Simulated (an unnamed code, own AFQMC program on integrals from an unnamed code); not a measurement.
# H₂OF (doublet): AFQMC on the coupled-cluster ladder at distance O1–H3 along a hydrogen transfer = 1.316 Å, cc-pVTZ

Aim: compute H₂OF (doublet) with auxiliary-field quantum Monte Carlo on the same integrals as coupled cluster, and set the energies side by side.

Program: unnamed code, Gaussian basis, and an in-house AFQMC program on its integrals; all values are calculated. Level of theory: cc-pVTZ, frozen cores. These are calculated values, not measurements.

The runs, in order: PBE (unrestricted); r2SCAN (unrestricted); PBE0 (unrestricted); B3LYP (unrestricted); wB97M-V (unrestricted); B2PLYP (unrestricted); CCSD(T) on UHF; CCSD(T) on UHF; CCSD(T) on UHF; Phaseless AFQMC, CISD trial on UHF.

## Step 1: What is computed

The geometry derives from fragments relaxed apart (PBE0/def2-TZVP) and kept rigid, so it is no stationary point. A hydrogen atom is moved between rigid fragments.

4 atoms, charge 0, spin multiplicity 2.

Atoms are counted from 1 here; the program's logs count them from 0.

Bond lengths: O1–H2 0.960 Å, H3–F4 1.043 Å.

## Step 2: PBE (unrestricted)

in.yaml reads:

```yaml
crystal:
  periodic: [false, false, false]
  atoms:
    - {symbol: O, position_ang: [-1.239876, -0.025232, 0.000000]}
    - {symbol: H, position_ang: [-1.489186, 0.901344, 0.000000]}
    - {symbol: H, position_ang: [0.076124, -0.025232, 0.000000]}
    - {symbol: F, position_ang: [1.119124, -0.025232, 0.000000]}
basis:
  gaussian: {orbitals: cc-pVTZ}
magnetization: {spin_polarized: true, initial_magnetization: 1}
hamiltonian: {xc: {name: PBE}}
output: {orbitals: {seedname: orbitals}}
```

On the command line:

```bash
$ dft run in.yaml --threads 1 --pin off --events-out ev --progress --plain --max-ram 5632MiB --backend cpu
```

The program printed:

```text
Functional definition: PBE
  name "PBE"
  cite "Perdew, Burke & Ernzerhof, Phys. Rev. Lett. 77, 3865 (1996) doi:10.1103/PhysRevLett.77.3865"
  parent pbe
  parameter kappa = 0.804
  parameter beta = 0.06672455060314922
  exchange = pbe_x(kappa = kappa, mu = beta*pi^2/3)
  correlation = pbe_c(beta = beta)
433 factors; their error is unknown
mean field evaluation 1: about -4788.6564 eV, gradient 2.9e1 eV
mean field evaluation 2: about -4785.3532 eV, gradient 4.5e1 eV
mean field evaluation 4: about -4787.0059 eV, gradient 3.0e1 eV
mean field evaluation 8: about -4791.1058 eV, gradient 1.7e-1 eV
mean field evaluation 16: about -4791.1059 eV, gradient 6.6e-5 eV
mean field evaluation 32: about -4790.9024 eV, gradient 4.3e-1 eV
mean field evaluation 64: about -4790.9213 eV, gradient 1.2e0 eV
mean field -4791.10588728 eV, -176.0698938294 hartree, gradient 7.7e-6 eV, S^2 0.752069; 7 other end points of the search recorded, 0 dependent functions left out
reference -4791.10590338 eV, -176.0698944210 hartree; 10, 9 occupied and 78, 79 virtual orbitals, 433 factors
Total energy: -4791.10590338 eV, -176.0698944210 hartree
```

Wall time 3.7 s (1 thread of AMD EPYC 7R13 (Zen 3), shared host); peak memory 1.8 GiB.

From the report: ⟨S²⟩ of the determinant 0.752 (pure doublet: 0.75).

## Step 3: r2SCAN (unrestricted)

in.yaml: that of step 2 with these lines changed.

```diff
@@ -10,3 +10,2 @@
 magnetization: {spin_polarized: true, initial_magnetization: 1}
-hamiltonian: {xc: {name: PBE}}
-output: {orbitals: {seedname: orbitals}}
+hamiltonian: {xc: {name: r2SCAN}}
```

The command is unchanged.

The program printed:

```text
Functional definition: r2SCAN
  name "r2SCAN"
  cite "Furness, Kaplan, Ning, Perdew & Sun, J. Phys. Chem. Lett. 11, 8208 (2020) doi:10.1021/acs.jpclett.0c02405"
  cite "Furness, Kaplan, Ning, Perdew & Sun, J. Phys. Chem. Lett. 11, 9248 (2020) doi:10.1021/acs.jpclett.0c03077"
  parent r2scan
  parameter k0 = 0.174
  parameter k1 = 0.065
  parameter a1 = 4.9479
  exchange = r2scan_x(k0 = k0, k1 = k1, a1 = a1)
  correlation = r2scan_c
433 factors; their error is unknown
mean field evaluation 1: about -4791.5020 eV, gradient 2.8e1 eV
mean field evaluation 2: about -4780.7721 eV, gradient 5.8e1 eV
mean field evaluation 4: about -4793.2762 eV, gradient 1.0e1 eV
mean field evaluation 8: about -4793.7094 eV, gradient 1.2e-2 eV
mean field evaluation 16: about -4793.6949 eV, gradient 7.5e-5 eV
mean field evaluation 32: about -4793.5421 eV, gradient 1.5e-1 eV
mean field evaluation 64: about -4785.9638 eV, gradient 3.7e1 eV
mean field -4793.69486685 eV, -176.1650370738 hartree, gradient 5.7e-6 eV, S^2 0.753827; 6 other end points of the search recorded, 0 dependent functions left out
reference -4793.69487141 eV, -176.1650372414 hartree; 10, 9 occupied and 78, 79 virtual orbitals, 433 factors
Total energy: -4793.69487141 eV, -176.1650372414 hartree
```

Run time: 7 s. Hardware: 1 thread of AMD EPYC 7R13 (Zen 3), shared host; peak memory 1.8 GiB.

From the report: ⟨S²⟩ of the determinant 0.754 (pure doublet: 0.75).

## Step 4: PBE0 (unrestricted)

in.yaml: that of step 3 with these lines changed.

```diff
@@ -10,2 +10,3 @@
 magnetization: {spin_polarized: true, initial_magnetization: 1}
-hamiltonian: {xc: {name: r2SCAN}}
+hamiltonian: {xc: {name: PBE0}}
+output: {orbitals: {seedname: orbitals}}
```

Launched as before.

The program printed:

```text
Functional definition: PBE0
  name "PBE0"
  cite "Adamo & Barone, J. Chem. Phys. 110, 6158 (1999) doi:10.1063/1.478522"
  cite "Perdew, Burke & Ernzerhof, Phys. Rev. Lett. 77, 3865 (1996) doi:10.1103/PhysRevLett.77.3865"
  parent pbe
  parameter a = 0.25
  parameter kappa = 0.804
  parameter beta = 0.06672455060314922
  exchange = (1 - a)*pbe_x(kappa = kappa, mu = beta*pi^2/3) + a*exact_x
  correlation = pbe_c(beta = beta)
433 factors; their error is unknown
mean field evaluation 1: about -4788.9013 eV, gradient 2.7e1 eV
mean field evaluation 2: about -4782.2444 eV, gradient 5.2e1 eV
mean field evaluation 4: about -4790.8920 eV, gradient 3.4e0 eV
mean field evaluation 8: about -4790.9438 eV, gradient 1.4e-1 eV
mean field evaluation 16: about -4790.9418 eV, gradient 5.5e-5 eV
mean field -4790.94184024 eV, -176.0638652119 hartree, gradient 5.3e-6 eV, S^2 0.752956; 1 other end points of the search recorded, 0 dependent functions left out
reference -4790.94185155 eV, -176.0638656276 hartree; 10, 9 occupied and 78, 79 virtual orbitals, 433 factors
Total energy: -4790.94185155 eV, -176.0638656276 hartree
```

It took 2 s on 1 thread of AMD EPYC 7R13 (Zen 3), shared host; peak memory 1.8 GiB.

From the report: ⟨S²⟩ of the determinant 0.753 (pure doublet: 0.75).

## Step 5: B3LYP (unrestricted)

in.yaml: that of step 4 with these lines changed.

```diff
@@ -10,3 +10,2 @@
 magnetization: {spin_polarized: true, initial_magnetization: 1}
-hamiltonian: {xc: {name: PBE0}}
-output: {orbitals: {seedname: orbitals}}
+hamiltonian: {xc: {name: B3LYP}}
```

Launched as before.

The program printed:

```text
Functional definition: B3LYP
  name "B3LYP"
  cite "Stephens, Devlin, Chabalowski & Frisch, J. Phys. Chem. 98, 11623 (1994) doi:10.1021/j100096a001"
  cite "Becke, Phys. Rev. A 38, 3098 (1988) doi:10.1103/PhysRevA.38.3098"
  cite "Lee, Yang & Parr, Phys. Rev. B 37, 785 (1988) doi:10.1103/PhysRevB.37.785"
  cite "Vosko, Wilk & Nusair, Can. J. Phys. 58, 1200 (1980) doi:10.1139/p80-159"
  parameter a0 = 0.2
  parameter ax = 0.72
  parameter ac = 0.81
  exchange = (1 - a0 - ax)*slater_x + ax*b88_x + a0*exact_x
  correlation = (1 - ac)*vwn_rpa_c + ac*lyp_c
433 factors; their error is unknown
mean field evaluation 1: about -4793.5135 eV, gradient 2.9e1 eV
mean field evaluation 2: about -4783.3944 eV, gradient 6.1e1 eV
mean field evaluation 4: about -4795.7632 eV, gradient 5.1e0 eV
mean field evaluation 8: about -4795.8649 eV, gradient 1.7e-1 eV
mean field evaluation 16: about -4795.8600 eV, gradient 1.5e-5 eV
mean field evaluation 32: about -4795.6555 eV, gradient 2.5e0 eV
mean field -4795.86000296 eV, -176.2446043580 hartree, gradient 3.9e-6 eV, S^2 0.752843; 3 other end points of the search recorded, 0 dependent functions left out
reference -4795.86012732 eV, -176.2446089282 hartree; 10, 9 occupied and 78, 79 virtual orbitals, 433 factors
Total energy: -4795.86012732 eV, -176.2446089282 hartree
```

Wall time 2.2 s (1 thread of AMD EPYC 7R13 (Zen 3), shared host); peak memory 1.8 GiB.

From the report: ⟨S²⟩ of the determinant 0.753 (pure doublet: 0.75).

## Step 6: wB97M-V (unrestricted)

in.yaml: that of step 5 with these lines changed.

```diff
@@ -10,2 +10,3 @@
 magnetization: {spin_polarized: true, initial_magnetization: 1}
-hamiltonian: {xc: {name: B3LYP}}
+hamiltonian: {xc: {name: wB97M-V}}
+output: {orbitals: {seedname: orbitals}}
```

The command is unchanged.

The program printed:

```text
Functional definition: wB97M-V
  name "wB97M-V"
  cite "Mardirossian & Head-Gordon, J. Chem. Phys. 144, 214110 (2016) doi:10.1063/1.4952647"
  cite "Becke, J. Chem. Phys. 107, 8554 (1997) doi:10.1063/1.475007"
  cite "Vydrov & Van Voorhis, J. Chem. Phys. 133, 244103 (2010) doi:10.1063/1.3521275"
  # Of w^i u^j: cxij and so on, Table III.
  parameter omega = 0.3/bohr
  parameter cx = 0.15
  parameter cx01 = 1.007
  parameter cx10 = 0.259
  parameter css00 = 0.443
  parameter css04 = -1.437
  parameter css10 = -4.535
  parameter css20 = -3.390
  parameter css43 = 4.278
  parameter cos00 = 1.000
  parameter cos10 = 1.358
  parameter cos20 = 2.924
  parameter cos21 = -8.812
  parameter cos60 = -1.390
  parameter cos61 = 9.142
  parameter b = 6.0
  parameter c = 0.01
  gx(w, u) = 1 - cx + cx01*u + cx10*w
  gss(w, u) = css00 + css04*u^4 + css10*w + css20*w^2 + css43*w^4*u^3
  gos(w, u) = cos00 + cos10*w + (cos20 + cos21*u)*w^2 + (cos60 + cos61*u)*w^6
  exchange = spin_sum(e_x_unif_sr(omega)*gx(b97_w, b97_u_x)) + cx*exact_x_sr(omega) + exact_x_lr(omega)
  correlation = spin_sum(e_c_pw_mod_same_spin*gss(b97_w, b97_u_same))
      + integral(e_c_pw_mod_opposite_spin*gos(b97_w_opposite, b97_u_opposite)) + vv10(b, c)
433 factors; their error is unknown
96 factors; integrals over basis functions are off by at most 1.4e-5 eV
mean field evaluation 1: about -4792.1368 eV, gradient 2.6e1 eV
mean field evaluation 2: about -4792.1056 eV, gradient 2.9e1 eV
mean field evaluation 4: about -4794.1209 eV, gradient 1.0e0 eV
mean field evaluation 8: about -4794.1326 eV, gradient 4.9e-2 eV
mean field evaluation 16: about -4794.1248 eV, gradient 4.6e-5 eV
mean field -4794.12478732 eV, -176.1808363595 hartree, gradient 4.8e-6 eV, S^2 0.752610; 1 other end points of the search recorded, 0 dependent functions left out
reference -4794.12480639 eV, -176.1808370604 hartree; 10, 9 occupied and 78, 79 virtual orbitals, 433 factors
Total energy: -4794.12480639 eV, -176.1808370604 hartree
```

It took 7 s on 1 thread of AMD EPYC 7R13 (Zen 3), shared host; peak memory 1.8 GiB.

From the report: ⟨S²⟩ of the determinant 0.753 (pure doublet: 0.75).

## Step 7: B2PLYP (unrestricted)

in.yaml: that of step 6 with these lines changed.

```diff
@@ -10,3 +10,3 @@
 magnetization: {spin_polarized: true, initial_magnetization: 1}
-hamiltonian: {xc: {name: wB97M-V}}
-output: {orbitals: {seedname: orbitals}}
+hamiltonian: {xc: {name: B2PLYP}}
+correlation: {electrons: outside_noble_gas}
```

Launched as before.

The program printed:

```text
Functional definition: B2PLYP
  name "B2PLYP"
  cite "Grimme, J. Chem. Phys. 124, 034108 (2006) doi:10.1063/1.2148954"
  cite "Becke, Phys. Rev. A 38, 3098 (1988) doi:10.1103/PhysRevA.38.3098"
  cite "Lee, Yang & Parr, Phys. Rev. B 37, 785 (1988) doi:10.1103/PhysRevB.37.785"
  parameter a = 0.53
  parameter c = 0.27
  exchange = (1 - a)*b88_x + a*exact_x
  correlation = (1 - c)*lyp_c + c*(mp2_os + mp2_ss)
537 factors; integrals over basis functions are off by at most 1.1e-3 eV
mean field evaluation 1: about -4786.8673 eV, gradient 2.5e1 eV
mean field evaluation 2: about -4786.8802 eV, gradient 2.5e1 eV
mean field evaluation 4: about -4788.7451 eV, gradient 2.6e0 eV
mean field evaluation 8: about -4788.7804 eV, gradient 8.1e-2 eV
mean field evaluation 16: about -4788.7806 eV, gradient 6.6e-5 eV
mean field evaluation 32: about -4788.7806 eV, gradient 5.6e-6 eV
mean field -4788.78055678 eV, -175.9844395097 hartree, gradient 5.6e-6 eV, S^2 0.753739; 2 other end points of the search recorded, 0 dependent functions left out
2 core orbitals not correlated: weight in the atoms' cores, before any rotation towards them, 1.000 or more for the frozen orbitals, at most 0.000 for the correlated occupied ones
reference -4788.78063392 eV, -175.9844423446 hartree; 8, 7 occupied and 78, 79 virtual orbitals, 537 factors
second order -15.39214244 eV of doubles, -0.00000000 eV of singles
Total energy: -4792.93651238 eV, -176.1371680611 hartree
```

Wall time 2.4 s (1 thread of AMD EPYC 7R13 (Zen 3), shared host); peak memory 1.8 GiB.

From the report: ⟨S²⟩ of the determinant 0.754 (pure doublet: 0.75).

(Continued in part 2 of 2.)
